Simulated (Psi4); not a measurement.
# SF4 (sulfur tetrafluoride): PBE/6-311+G(d,p)

Aim: the energy change on altering one bond length of SF4 (sulfur tetrafluoride) at PBE/6-311+G**, from 2 runs. 

The results are computed with Psi4 1.11.

4 further runs of the same task are left out: 3 that didn't finish, 1 set aside as unsound or not needed.

**What was measured.**

NIST CCCBDB quotes, for the gas: dipole moment 0.63 D.

The runs below are set against these values where they give the same quantity.

## Step 1: The system as given

SF4: 5 atoms, total charge 0, spin state singlet. As SMILES, `FS(F)(F)F`. Geometry: relaxed at PBE0-D4/def2-TZVP.

Bond lengths: F1–S2 1.553 Å, S2–F3 1.649 Å, S2–F4 1.649 Å, S2–F5 1.553 Å. Angles: F1–S2–F3 87.6°, F1–S2–F4 87.6°, F1–S2–F5 101.3°, F3–S2–F4 172.5°, F3–S2–F5 87.6°, F4–S2–F5 87.6°.

## Step 2: Energy and gradient at PBE/6-311+G(d,p)

calc.py

```python
import psi4

psi4.set_memory('1600 MB')
psi4.set_num_threads(1)
psi4.core.set_output_file('output.dat', False)

mol = psi4.geometry("""
0 1
F     -1.06051430    -0.43085756     2.21627080
S      0.12094247    -0.67538812    -0.45920345
F      2.90394214    -0.87305347     0.92861142
F     -2.72139459    -0.14607583    -1.62176296
F      0.75702429     2.12518600    -1.06410478
units au
symmetry c1
""")

psi4.set_options(dict(puream=True, e_convergence=1e-09, d_convergence=1e-08, scf_type='pk', dft_radial_points=99, dft_spherical_points=590))

E, wfn = psi4.gradient("pbe/6-311+G**", return_wfn=True)
psi4.oeprop(wfn, "MAYER_INDICES", "WIBERG_LOWDIN_INDICES", "LOWDIN_CHARGES")
print('gradient / Eh bohr^-1')
print(E.np.round(6))
print(f'energy = {wfn.energy():.10f} Eh')
```

On the command line:

```
python calc.py
```

output.dat:

```text
[...]
  Running in c1 symmetry.
[...]
  Nuclear repulsion =  298.719038884987754
[...]
  Multiplicity = 1
[...]
  Nalpha       = 26
  Nbeta        = 26
[...]
    Number of basis functions: 118
[...]
   @RKS iter   1:  -796.89683089099640    3.25657e-01   6.90732e-03 ADIIS/DIIS
[...]
   @RKS iter  13:  -797.08052318752425    2.27374e-13   3.07951e-10 DIIS
[...]
    Orbital Energies [Eh]
    ---------------------
    Doubly Occupied:
       1A    -88.328464     2A    -24.345037     3A    -24.345031
       4A    -24.275365     5A    -24.275341     6A     -7.939581
       7A     -5.962018     8A     -5.960646     9A     -5.952740
      10A     -1.272982    11A     -1.201676    12A     -1.132099
      13A     -1.114242    14A     -0.742232    15A     -0.593425
      16A     -0.569712    17A     -0.555335    18A     -0.479895
      19A     -0.468671    20A     -0.447411    21A     -0.443904
      22A     -0.398671    23A     -0.388050    24A     -0.373800
      25A     -0.366686    26A     -0.315114
[...]
  @RKS Final Energy:  -797.08052318752425
   => Energetics <=
    Nuclear Repulsion Energy =            298.7190388849877536
    One-Electron Energy =               -1699.4327644120717196
    Two-Electron Energy =                 670.7136838778935726
    DFT Exchange-Correlation Energy =     -67.0804815383337427
    Empirical Dispersion Energy =           0.0000000000000000
    VV10 Nonlocal Energy =                  0.0000000000000000
    Total Energy =                       -797.0805231875242498
[...]
 Multipole Moments:
 ------------------------------------------------------------------------------------
     Multipole            Electronic (a.u.)      Nuclear  (a.u.)        Total (a.u.)
 ------------------------------------------------------------------------------------
 L = 1.  Multiply by 2.5417464519 to convert [e a0] to [Debye]
 Dipole X            :         -0.0450836            0.0908802            0.0457966
 Dipole Y            :          0.2523209           -0.5074810           -0.2551601
 Dipole Z            :          0.1716457           -0.3450325           -0.1733868
 Magnitude           :                                                    0.3118766
[...]
  -Total Gradient:
     Atom            X                  Y                   Z
    ------   -----------------  -----------------  -----------------
       1        0.018955194053    -0.002439012836    -0.042515902397
       2       -0.008078882951     0.045210617209     0.030753133783
       3       -0.034132809706     0.005094386955    -0.014947685638
       4        0.033877902525    -0.003687476200     0.015890537557
       5       -0.010641773676    -0.044065467095     0.010896866975
[...]
```

The script printed:

```text
gradient / Eh bohr^-1
[[ 0.018955 -0.002439 -0.042516]
 [-0.008079  0.045211  0.030753]
 [-0.034133  0.005094 -0.014948]
 [ 0.033878 -0.003687  0.015891]
 [-0.010642 -0.044065  0.010897]]
energy = -797.0805231875 Eh
```

Run time: 68 s. Hardware: 1 thread of AMD EPYC, shared host; peak memory 0.68 GiB.

## Step 3: The distorted shape at the same level

input.in

```
memory 1.6 GB

molecule molecule1 {
  F     -1.15594547    -0.85102871     2.30702490
  S      0.02551130    -1.09555927    -0.36844935
  F      2.80851097    -1.29322462     1.01936551
  F     -2.81682576    -0.56624698    -1.53100886
  F      0.75702429     2.12518600    -1.06410478
  units bohr
  symmetry c1
}

set reference rks
set puream true
set e_convergence 1e-09
set d_convergence 1e-08
set scf_type pk
set dft_radial_points 99
set dft_spherical_points 590

energy_value, wavefunction = gradient("pbe/6-311+G**", return_wfn=True)
oeprop(wavefunction, "WIBERG_LOWDIN_INDICES", "DIPOLE", "MULLIKEN_CHARGES", title="PBE")
```

On the command line:

```
psi4 input.in input.out -n 1
```

input.out:

```text
[...]
  Running in c1 symmetry.
[...]
  Nuclear repulsion =  288.410427351316457
[...]
  Multiplicity = 1
[...]
  Nalpha       = 26
  Nbeta        = 26
[...]
    Number of basis functions: 118
[...]
   @RKS iter   1:  -796.87223717099516    1.18375e-01   7.07619e-03 ADIIS/DIIS
[...]
   @RKS iter  13:  -797.07749503564310   -6.93490e-12   3.02621e-09 DIIS
[...]
    Orbital Energies [Eh]
    ---------------------
    Doubly Occupied:
       1A    -88.336681     2A    -24.359940     3A    -24.297441
       4A    -24.291854     5A    -24.291831     6A     -7.946078
       7A     -5.967924     8A     -5.967791     9A     -5.960382
      10A     -1.258889    11A     -1.147332    12A     -1.143315
      13A     -1.101300    14A     -0.749268    15A     -0.576266
      16A     -0.569996    17A     -0.543464    18A     -0.474809
      19A     -0.455171    20A     -0.430242    21A     -0.419180
      22A     -0.398708    23A     -0.385644    24A     -0.382953
      25A     -0.363126    26A     -0.329013
[...]
  @RKS Final Energy:  -797.07749503564310
   => Energetics <=
    Nuclear Repulsion Energy =            288.4104273513164571
    One-Electron Energy =               -1679.0779580178063952
    Two-Electron Energy =                 660.5639100624782714
    DFT Exchange-Correlation Energy =     -66.9738744316314154
    Empirical Dispersion Energy =           0.0000000000000000
    VV10 Nonlocal Energy =                  0.0000000000000000
    Total Energy =                       -797.0774950356430963
[...]
  -Total Gradient:
     Atom            X                  Y                   Z
    ------   -----------------  -----------------  -----------------
       1        0.017089171212    -0.003267296699    -0.038636082724
       2       -0.023510052680    -0.027986605679     0.043928079152
       3       -0.026962783744    -0.000439173393    -0.010038621253
       4        0.024501711173    -0.007084227157     0.013298508411
       5        0.008880457466     0.038726302048    -0.008562993036
[...]
 Multipole Moments:
 ------------------------------------------------------------------------------------
     Multipole            Electronic (a.u.)      Nuclear  (a.u.)        Total (a.u.)
 ------------------------------------------------------------------------------------
 L = 1.  Multiply by 2.5417464519 to convert [e a0] to [Debye]
 Dipole X            :         -0.1422470            0.0765382           -0.0657088
 Dipole Y            :         -0.0909842           -0.5706271           -0.6616114
 Dipole Z            :          0.2880947           -0.3313934           -0.0432987
 Magnitude           :                                                    0.6662747
[...]
  Mulliken Charges: (a.u.)
   Center  Symbol    Alpha    Beta     Spin     Total
       1     F     4.55637  4.55637  0.00000 -0.11274
       2     S     7.69306  7.69306  0.00000  0.61387
       3     F     4.56547  4.56547  0.00000 -0.13093
       4     F     4.56549  4.56549  0.00000 -0.13097
       5     F     4.61962  4.61962  0.00000 -0.23923
   Total alpha = 26.00000, Total beta = 26.00000, Total charge =  0.00000
  Wiberg Bond Indices using Orthogonal Lowdin Orbitals:
[...]
```

Run time: 1.8 min. Hardware: 1 thread of AMD EPYC, shared host; peak memory 0.69 GiB.

## Step 4: Summary of results

At PBE/6-311+G**:

| quantity | value |
| --- | --- |
| first shape: total energy | -797.08052 Eh |
| first shape: dipole moment | 0.79 D |
| first shape: HOMO energy | -8.57 eV |
| first shape: LUMO energy | -3.39 eV |
| first shape: HOMO–LUMO gap | 5.19 eV |
| first shape: largest force on an atom | 2.842 eV/Å |
| distorted shape: total energy | -797.07750 Eh |
| distorted shape: dipole moment | 1.69 D |
| distorted shape: HOMO energy | -8.95 eV |
| distorted shape: LUMO energy | -4.72 eV |
| distorted shape: HOMO–LUMO gap | 4.23 eV |
| distorted shape: largest force on an atom | 2.939 eV/Å |
| energy change with the S2–F5 bond stretched from 1.553 to 1.786 Å | 0.082 eV |

**Reading.** With the S2–F5 bond stretched from 1.553 to 1.786 Å the energy rises by 0.08 eV (8.0 kJ/mol). The first shape isn't relaxed at this level, so the change isn't measured from a minimum. The largest force (first shape) is 2.84 eV/Å: the shape isn't a stationary point for this species at this level. The measured dipole moment is 0.63 D (NIST CCCBDB); the computed value is 0.16 D (26 %) too high.
